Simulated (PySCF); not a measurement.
# C₂H₆Al+: a look at the electrons, part 4 of 4

For C₂H₆Al+, the scripts below analyse its density (charges, bond critical points, surface potential), localise its valence orbitals, see where an electron leaves and enters, compute its lowest excited states and measure its response to a uniform field.

PySCF 2.14.0; Gaussian basis, gas phase.

## Step 10: Response to an electric field (TPSSh/def2-tzvp)

Contents of input.py:

```python
import numpy as np
from pyscf import gto, scf, dft
from pyscf.scf import atom_ks, atom_hf
from scipy.linalg import block_diag

def solve(mol, dm0=None, hcore=None):
    mf = (dft.UKS if mol.spin else dft.RKS)(mol, xc='tpssh')
    mf.grids.level = 3
    mf = mf.density_fit(auxbasis='def2-universal-jkfit')
    mf.conv_tol, mf.max_cycle = 1e-8, 80
    if hcore is not None:
        mf.get_hcore = lambda *args: hcore
    mf.kernel(dm0)
    if not mf.converged:
        mf = mf.newton().run(mf.mo_coeff, mf.mo_occ, max_cycle=30)
    assert mf.converged, 'SCF not converged'
    return mf

mol = gto.M(atom='''
C     -1.96107     0.00051     0.00006
Al    -0.00002    -0.00060     0.00002
C      1.96109     0.00049     0.00008
H     -2.36125     0.47786    -0.90943
H     -2.36123    -1.02597     0.04087
H     -2.36124     0.54893     0.86807
H      2.36127    -0.97813     0.31209
H      2.36126     0.75997     0.69101
H      2.36125     0.21908    -1.00369
''', basis='def2-tzvp', charge=1, spin=0, verbose=4)
field = np.array([0.004, 0.0, 0.0])  # atomic units
mol.set_common_orig(mol.atom_charges() @ mol.atom_coords() / mol.atom_charges().sum())
mf = solve(mol)
out = dict(dm0=mf.make_rdm1(), d0=mf.dip_moment(unit='AU'), e0=mf.e_tot)
for name, sign in (('p', 1), ('m', -1)):
    h = mf.get_hcore() + sign * np.einsum('x,xij->ij', field, mol.intor('int1e_r'))
    mi = solve(mol, mf.make_rdm1(), h)
    out.update({'dm' + name: mi.make_rdm1(), 'd' + name: mi.dip_moment(unit='AU'), 'e' + name: mi.e_tot})
# spherically averaged free atoms, for the promolecule
atm = atom_ks.get_atm_nrks(mol, xc='tpssh')
pro = block_diag(*[(atm[a[0]][2] * atm[a[0]][3]) @ atm[a[0]][2].T for a in mol._atom])
np.savez('result.npz', pro=pro, **out)
```

Started as:

```bash
OMP_NUM_THREADS=1 python input.py
```

The program printed:

```text
[ENV] PYSCF_TMPDIR <dir>
[ENV] PYSCF_MAX_MEMORY 1650
[INPUT] verbose = 4
[INPUT] num. atoms = 9
[INPUT] num. electrons = 30
[INPUT] charge = 1
[INPUT] spin (= nelec alpha-beta = 2S) = 0
[INPUT] symmetry False subgroup None
[INPUT] Mole.unit = angstrom
[INPUT] Symbol           X                Y                Z      unit          X                Y                Z       unit  Magmom
[INPUT]  1 C     -1.961070000000   0.000510000000   0.000060000000 AA   -3.705885211101   0.000963760324   0.000113383567 Bohr   0.0
[INPUT]  2 Al    -0.000020000000  -0.000600000000   0.000020000000 AA   -0.000037794522  -0.001133835675   0.000037794522 Bohr   0.0
[INPUT]  3 C      1.961090000000   0.000490000000   0.000080000000 AA    3.705923005623   0.000925965801   0.000151178090 Bohr   0.0
[INPUT]  4 H     -2.361250000000   0.477860000000  -0.909430000000 AA   -4.462115811629   0.903024525885  -1.718573629463 Bohr   0.0
[INPUT]  5 H     -2.361230000000  -1.025970000000   0.040870000000 AA   -4.462078017107  -1.938802312020   0.077233106711 Bohr   0.0
[INPUT]  6 H     -2.361240000000   0.548930000000   0.868070000000 AA   -4.462096914368   1.037327361557   1.640414556951 Bohr   0.0
[INPUT]  7 H      2.361270000000  -0.978130000000   0.312090000000 AA    4.462153606152  -1.848397814221   0.589764626216 Bohr   0.0
[INPUT]  8 H      2.361260000000   0.759970000000   0.691010000000 AA    4.462134708890   1.436135162886   1.305819649336 Bohr   0.0
[INPUT]  9 H      2.361250000000   0.219080000000  -1.003690000000 AA    4.462115811629   0.414001199370  -1.896699213965 Bohr   0.0

nuclear repulsion = 87.302945543549
number of shells = 59
number of NR pGTOs = 203
number of NR cGTOs = 135
basis = def2-tzvp
ecp = {}

******** <class 'pyscf.df.df_jk.DFRKS'> ********
method = DFRKS
initial guess = minao
damping factor = 0
level_shift factor = 0
DIIS = <class 'pyscf.scf.diis.CDIIS'>
diis_start_cycle = 1
diis_space = 8
diis_damp = 0
SCF conv_tol = 1e-08
SCF conv_tol_grad = None
SCF max_cycles = 80
direct_scf = False
XC library pyscf.dft.libxc version 7.0.0
    S. Lehtola, C. Steigemann, M. J.T. Oliveira, and M. A.L. Marques.,  SoftwareX 7, 1–5 (2018)
XC functionals = tpssh
    V. N. Staroverov, G. E. Scuseria, J. Tao, and J. P. Perdew.,  J. Chem. Phys. 119, 12129 (2003)
radial grids:
    Treutler-Ahlrichs [JCP 102, 346 (1995); DOI:10.1063/1.469408] (M4) radial grids

becke partition: Becke, JCP 88, 2547 (1988); DOI:10.1063/1.454033
pruning grids: <function nwchem_prune at 0x709462063600>
grids dens level: 3
symmetrized grids: False
atomic radii adjust function: <function treutler_atomic_radii_adjust at 0x709462063ba0>
small_rho_cutoff = 0
Set gradient conv threshold to 0.0001
Initial guess from minao.
tot grids = 106264
******** <class 'pyscf.df.df.DF'> ********
auxbasis = def2-universal-jkfit
init E= -322.099176188154
  HOMO = -0.347826095073998  LUMO = -0.105632858209034  gap/eV = 6.59041
cycle= 1 E= -321.968678552686  delta_E= 0.13  |g|= 0.529  |ddm|= 2.17
  HOMO = -0.447845553048669  LUMO = -0.273296990040975  gap/eV = 4.74971
cycle= 2 E= -321.914436087745  delta_E= 0.0542  |g|= 0.686  |ddm|= 1.22
  HOMO = -0.498737710698514  LUMO = -0.258419595198894  gap/eV = 6.53939
cycle= 3 E= -322.048611816025  delta_E= -0.134  |g|= 0.0196  |ddm|= 0.641
  HOMO = -0.490035642410174  LUMO = -0.251834131733073  gap/eV = 6.48179
cycle= 4 E= -322.048701720035  delta_E= -8.99e-05  |g|= 0.00988  |ddm|= 0.0353
  HOMO = -0.491751374054214  LUMO = -0.253260125103441  gap/eV = 6.48968
cycle= 5 E= -322.048722195278  delta_E= -2.05e-05  |g|= 0.00127  |ddm|= 0.00858
  HOMO = -0.491736056956814  LUMO = -0.253224230412907  gap/eV = 6.49024
cycle= 6 E= -322.048722617  delta_E= -4.22e-07  |g|= 0.000286  |ddm|= 0.00148
  HOMO = -0.491771144427442  LUMO = -0.253255663173144  gap/eV = 6.49034
cycle= 7 E= -322.048722633579  delta_E= -1.66e-08  |g|= 4.74e-05  |ddm|= 0.000228
  HOMO = -0.491763221236862  LUMO = -0.253244901908656  gap/eV = 6.49041
cycle= 8 E= -322.048722634467  delta_E= -8.88e-10  |g|= 9.3e-06  |ddm|= 9.35e-05
  HOMO = -0.491763100345068  LUMO = -0.253245595520471  gap/eV = 6.49039
Extra cycle  E= -322.048722634427  delta_E= 4.08e-11  |g|= 1.52e-05  |ddm|= 1.97e-05
converged SCF energy = -322.048722634427

WARN: System has nonzero charge 1; the dipole moment is origin-dependent.
Location of origin: [0. 0. 0.]

Dipole moment(X, Y, Z, A.U.): -0.00008, -0.00182, -0.00021

******** <class 'pyscf.df.df_jk.DFRKS'> ********
method = DFRKS
initial guess = minao
damping factor = 0
level_shift factor = 0
DIIS = <class 'pyscf.scf.diis.CDIIS'>
diis_start_cycle = 1
diis_space = 8
diis_damp = 0
SCF conv_tol = 1e-08
SCF conv_tol_grad = None
SCF max_cycles = 80
direct_scf = False
XC library pyscf.dft.libxc version 7.0.0
    S. Lehtola, C. Steigemann, M. J.T. Oliveira, and M. A.L. Marques.,  SoftwareX 7, 1–5 (2018)
XC functionals = tpssh
    V. N. Staroverov, G. E. Scuseria, J. Tao, and J. P. Perdew.,  J. Chem. Phys. 119, 12129 (2003)
radial grids:
    Treutler-Ahlrichs [JCP 102, 346 (1995); DOI:10.1063/1.469408] (M4) radial grids

becke partition: Becke, JCP 88, 2547 (1988); DOI:10.1063/1.454033
pruning grids: <function nwchem_prune at 0x709462063600>
grids dens level: 3
symmetrized grids: False
atomic radii adjust function: <function treutler_atomic_radii_adjust at 0x709462063ba0>
small_rho_cutoff = 0
Overwritten attributes  get_hcore  of <class 'pyscf.df.df_jk.DFRKS'>
Set gradient conv threshold to 0.0001
tot grids = 106264
******** <class 'pyscf.df.df.DF'> ********
auxbasis = def2-universal-jkfit
init E= -322.04872231964
  HOMO = -0.490409106491096  LUMO = -0.253398923687516  gap/eV = 6.44938
cycle= 1 E= -322.049069295562  delta_E= -0.000347  |g|= 0.0221  |ddm|= 0.081
  HOMO = -0.491842934522165  LUMO = -0.253258189283845  gap/eV = 6.49222
cycle= 2 E= -322.048852469029  delta_E= 0.000217  |g|= 0.0364  |ddm|= 0.0522
  HOMO = -0.49133330388328  LUMO = -0.253347627606651  gap/eV = 6.47592
cycle= 3 E= -322.049256042536  delta_E= -0.000404  |g|= 0.00294  |ddm|= 0.0282
  HOMO = -0.491323247494236  LUMO = -0.253352035908164  gap/eV = 6.47553
cycle= 4 E= -322.049258845265  delta_E= -2.8e-06  |g|= 0.000415  |ddm|= 0.0023
  HOMO = -0.491308654193716  LUMO = -0.253345059377695  gap/eV = 6.47532
cycle= 5 E= -322.049258905245  delta_E= -6e-08  |g|= 6.47e-05  |ddm|= 0.000471
  HOMO = -0.491306713115829  LUMO = -0.253346590148492  gap/eV = 6.47522
cycle= 6 E= -322.049258906337  delta_E= -1.09e-09  |g|= 3.15e-05  |ddm|= 7.74e-05
  HOMO = -0.491312904812673  LUMO = -0.25334528354953  gap/eV = 6.47543
Extra cycle  E= -322.049258906101  delta_E= 2.35e-10  |g|= 4.33e-05  |ddm|= 6.23e-05
converged SCF energy = -322.049258906101

WARN: System has nonzero charge 1; the dipole moment is origin-dependent.
Location of origin: [0. 0. 0.]

Dipole moment(X, Y, Z, A.U.):  0.26821, -0.00182, -0.00021

******** <class 'pyscf.df.df_jk.DFRKS'> ********
method = DFRKS
initial guess = minao
damping factor = 0
level_shift factor = 0
DIIS = <class 'pyscf.scf.diis.CDIIS'>
diis_start_cycle = 1
diis_space = 8
diis_damp = 0
SCF conv_tol = 1e-08
SCF conv_tol_grad = None
SCF max_cycles = 80
direct_scf = False
XC library pyscf.dft.libxc version 7.0.0
    S. Lehtola, C. Steigemann, M. J.T. Oliveira, and M. A.L. Marques.,  SoftwareX 7, 1–5 (2018)
XC functionals = tpssh
    V. N. Staroverov, G. E. Scuseria, J. Tao, and J. P. Perdew.,  J. Chem. Phys. 119, 12129 (2003)
radial grids:
    Treutler-Ahlrichs [JCP 102, 346 (1995); DOI:10.1063/1.469408] (M4) radial grids

becke partition: Becke, JCP 88, 2547 (1988); DOI:10.1063/1.454033
pruning grids: <function nwchem_prune at 0x709462063600>
grids dens level: 3
symmetrized grids: False
atomic radii adjust function: <function treutler_atomic_radii_adjust at 0x709462063ba0>
small_rho_cutoff = 0
Set gradient conv threshold to 0.0001
tot grids = 106264
******** <class 'pyscf.df.df.DF'> ********
auxbasis = def2-universal-jkfit
init E= -322.048722949216
  HOMO = -0.490411925058261  LUMO = -0.253399212978754  gap/eV = 6.44944
cycle= 1 E= -322.049070340223  delta_E= -0.000347  |g|= 0.022  |ddm|= 0.0809
  HOMO = -0.491842839555257  LUMO = -0.253258739028166  gap/eV = 6.49220
cycle= 2 E= -322.048854712827  delta_E= 0.000216  |g|= 0.0363  |ddm|= 0.0521
  HOMO = -0.491334321005883  LUMO = -0.25334798700841  gap/eV = 6.47594
cycle= 3 E= -322.049256456058  delta_E= -0.000402  |g|= 0.00294  |ddm|= 0.0282
  HOMO = -0.491324344769048  LUMO = -0.253352387832143  gap/eV = 6.47555
cycle= 4 E= -322.049259258252  delta_E= -2.8e-06  |g|= 0.000415  |ddm|= 0.0023
  HOMO = -0.491309793071885  LUMO = -0.253345422756073  gap/eV = 6.47534
cycle= 5 E= -322.049259318265  delta_E= -6e-08  |g|= 6.47e-05  |ddm|= 0.000471
  HOMO = -0.491307826146052  LUMO = -0.253346951476056  gap/eV = 6.47525
cycle= 6 E= -322.049259319357  delta_E= -1.09e-09  |g|= 3.15e-05  |ddm|= 7.74e-05
  HOMO = -0.491314040807055  LUMO = -0.253345649486327  gap/eV = 6.47545
Extra cycle  E= -322.049259319122  delta_E= 2.35e-10  |g|= 4.34e-05  |ddm|= 6.25e-05
converged SCF energy = -322.049259319122

WARN: System has nonzero charge 1; the dipole moment is origin-dependent.
Location of origin: [0. 0. 0.]

Dipole moment(X, Y, Z, A.U.): -0.26832, -0.00182, -0.00021
Spherically averaged atomic KS for {'H', 'Al', 'C'}

******** <class 'pyscf.scf.atom_ks.AtomSphAverageRKS'> ********
method = AtomSphAverageRKS
initial guess = vsap
damping factor = 0
level_shift factor = 0
diis_start_cycle = 1
diis_space = 12
SCF conv_tol = 1e-09
SCF conv_tol_grad = None
SCF max_cycles = 50
direct_scf = True
direct_scf_tol = 1e-13
XC library pyscf.dft.libxc version 7.0.0
    S. Lehtola, C. Steigemann, M. J.T. Oliveira, and M. A.L. Marques.,  SoftwareX 7, 1–5 (2018)
XC functionals = tpssh
    V. N. Staroverov, G. E. Scuseria, J. Tao, and J. P. Perdew.,  J. Chem. Phys. 119, 12129 (2003)
radial grids:
    Treutler-Ahlrichs [JCP 102, 346 (1995); DOI:10.1063/1.469408] (M4) radial grids

becke partition: Becke, JCP 88, 2547 (1988); DOI:10.1063/1.454033
pruning grids: <function nwchem_prune at 0x709462063600>
grids dens level: 3
symmetrized grids: False
atomic radii adjust function: <function treutler_atomic_radii_adjust at 0x709462063ba0>
User specified grid scheme (100, 434)
small_rho_cutoff = 0
Set gradient conv threshold to 3.16228e-05
tot grids = 24752
init E= 49.585706768344
cycle= 1 E= 49.5516206620136  delta_E= -0.0341  |g|=    0  |ddm|= 0.639
cycle= 2 E= 49.542679485663  delta_E= -0.00894  |g|=    0  |ddm|= 0.317
cycle= 3 E= 49.535250281314  delta_E= -0.00743  |g|=    0  |ddm|= 0.161
cycle= 4 E= 49.5349952596436  delta_E= -0.000255  |g|=    0  |ddm|= 0.0521
cycle= 5 E= 49.5348055984909  delta_E= -0.00019  |g|=    0  |ddm|= 0.0261
cycle= 6 E= 49.5347983050348  delta_E= -7.29e-06  |g|=    0  |ddm|= 0.00876
cycle= 7 E= 49.53479298105  delta_E= -5.32e-06  |g|=    0  |ddm|= 0.00438
cycle= 8 E= 49.5347927722246  delta_E= -2.09e-07  |g|=    0  |ddm|= 0.00148
cycle= 9 E= 49.5347926202768  delta_E= -1.52e-07  |g|=    0  |ddm|= 0.000741
cycle= 10 E= 49.5347926142957  delta_E= -5.98e-09  |g|=    0  |ddm|= 0.000251
cycle= 11 E= 49.5347926099461  delta_E= -4.35e-09  |g|=    0  |ddm|= 0.000125
cycle= 12 E= 49.5347926096997  delta_E= -2.46e-10  |g|=    0  |ddm|= 1.44e-05
Extra cycle  E= 49.5347926096669  delta_E= -3.27e-11  |g|=    0  |ddm|= 1.85e-05
Atomic HF for atom  C  converged. SCF energy = 49.5347926096669

******** <class 'pyscf.scf.atom_ks.AtomSphAverageRKS'> ********
method = AtomSphAverageRKS
initial guess = vsap
damping factor = 0
level_shift factor = 0
diis_start_cycle = 1
diis_space = 12
SCF conv_tol = 1e-09
SCF conv_tol_grad = None
SCF max_cycles = 50
direct_scf = True
direct_scf_tol = 1e-13
XC library pyscf.dft.libxc version 7.0.0
    S. Lehtola, C. Steigemann, M. J.T. Oliveira, and M. A.L. Marques.,  SoftwareX 7, 1–5 (2018)
XC functionals = tpssh
    V. N. Staroverov, G. E. Scuseria, J. Tao, and J. P. Perdew.,  J. Chem. Phys. 119, 12129 (2003)
radial grids:
    Treutler-Ahlrichs [JCP 102, 346 (1995); DOI:10.1063/1.469408] (M4) radial grids

becke partition: Becke, JCP 88, 2547 (1988); DOI:10.1063/1.454033
pruning grids: <function nwchem_prune at 0x709462063600>
grids dens level: 3
symmetrized grids: False
atomic radii adjust function: <function treutler_atomic_radii_adjust at 0x709462063ba0>
User specified grid scheme (100, 434)
small_rho_cutoff = 0
Set gradient conv threshold to 3.16228e-05
tot grids = 24008
init E= -155.041241190468
cycle= 1 E= -155.045795072904  delta_E= -0.00455  |g|=    0  |ddm|= 0.128
cycle= 2 E= -155.046251020985  delta_E= -0.000456  |g|=    0  |ddm|= 0.0484
cycle= 3 E= -155.046439495982  delta_E= -0.000188  |g|=    0  |ddm|= 0.0282
cycle= 4 E= -155.046461335548  delta_E= -2.18e-05  |g|=    0  |ddm|= 0.014
cycle= 5 E= -155.046471016146  delta_E= -9.68e-06  |g|=    0  |ddm|= 0.00706
cycle= 6 E= -155.046471975633  delta_E= -9.59e-07  |g|=    0  |ddm|= 0.00298
cycle= 7 E= -155.046472400784  delta_E= -4.25e-07  |g|=    0  |ddm|= 0.00149
cycle= 8 E= -155.046472442918  delta_E= -4.21e-08  |g|=    0  |ddm|= 0.000625
cycle= 9 E= -155.046472461585  delta_E= -1.87e-08  |g|=    0  |ddm|= 0.000312
cycle= 10 E= -155.046472463436  delta_E= -1.85e-09  |g|=    0  |ddm|= 0.000131
cycle= 11 E= -155.046472464353  delta_E= -9.17e-10  |g|=    0  |ddm|= 4.03e-05
Extra cycle  E= -155.046472464369  delta_E= -1.64e-11  |g|=    0  |ddm|= 1.24e-05
Atomic HF for atom  Al  converged. SCF energy = -155.046472464369

******** <class 'pyscf.scf.atom_ks.AtomSphAverageRKS'> ********
method = AtomSphAverageRKS
initial guess = vsap
damping factor = 0
level_shift factor = 0
diis_start_cycle = 1
diis_space = 12
SCF conv_tol = 1e-09
SCF conv_tol_grad = None
SCF max_cycles = 50
direct_scf = True
direct_scf_tol = 1e-13
XC library pyscf.dft.libxc version 7.0.0
    S. Lehtola, C. Steigemann, M. J.T. Oliveira, and M. A.L. Marques.,  SoftwareX 7, 1–5 (2018)
XC functionals = tpssh
    V. N. Staroverov, G. E. Scuseria, J. Tao, and J. P. Perdew.,  J. Chem. Phys. 119, 12129 (2003)
radial grids:
    Treutler-Ahlrichs [JCP 102, 346 (1995); DOI:10.1063/1.469408] (M4) radial grids

becke partition: Becke, JCP 88, 2547 (1988); DOI:10.1063/1.454033
pruning grids: <function nwchem_prune at 0x709462063600>
grids dens level: 3
symmetrized grids: False
atomic radii adjust function: <function treutler_atomic_radii_adjust at 0x709462063ba0>
User specified grid scheme (100, 434)
small_rho_cutoff = 0
Set gradient conv threshold to 3.16228e-05
tot grids = 26240
init E= 86.8670037675788
cycle= 1 E= 86.853906469592  delta_E= -0.0131  |g|=    0  |ddm|= 0.313
cycle= 2 E= 86.8538849994503  delta_E= -2.15e-05  |g|=    0  |ddm|= 0.00805
cycle= 3 E= 86.8538848578402  delta_E= -1.42e-07  |g|=    0  |ddm|= 0.00113
cycle= 4 E= 86.8538848569042  delta_E= -9.36e-10  |g|=    0  |ddm|= 4.24e-05
Extra cycle  E= 86.8538848568977  delta_E= -6.48e-12  |g|=    0  |ddm|= 7.54e-06
Atomic HF for atom  H  converged. SCF energy = 86.8538848568977
```

Wall time 25 s (1 thread of Intel Xeon 6975P-C (Granite Rapids), shared host); peak memory 0.63 GiB.

## Step 11: Analysis of result.npz

Change of the density in a field of 0.21 V/Å.

The induced dipole is 0.68 D (along the field); α along this axis, from the fields in both directions, is 67 bohr³ (9.9 Å³).

## Step 12: Summary of results

The summary covers parts 1 to 4.

| quantity | value |
| --- | --- |
| dipole moment (LDA (SVWN)/def2-tzvp) | 0.00 D |
| HOMO, LUMO (LDA (SVWN)/def2-tzvp) | -12.97, -7.58 eV |
| localised occupied orbitals above −45 eV (PBE0/6-31g*) | 8 |
| vertical ionisation energy (B3LYP/aug-cc-pvdz) | 16.28 eV |
| lowest singlet excitation (PBE/def2-tzvp) | 5.57 eV |
| polarisability along the field (TPSSh/def2-tzvp) | 67.1 bohr³ |

What this shows: At LDA (SVWN)/def2-tzvp: The highest Hirshfeld charge is on Al2 (+0.88 e), the lowest on C1 and C3 (−0.20 e). The ionisation energy from two SCF runs, 16.28 eV, lies 2.4 eV above −ε(HOMO) = 13.84 eV of the same level, B3LYP/aug-cc-pvdz, since self-interaction lifts this functional's HOMO. All values hold at the given geometry, in the gas phase.
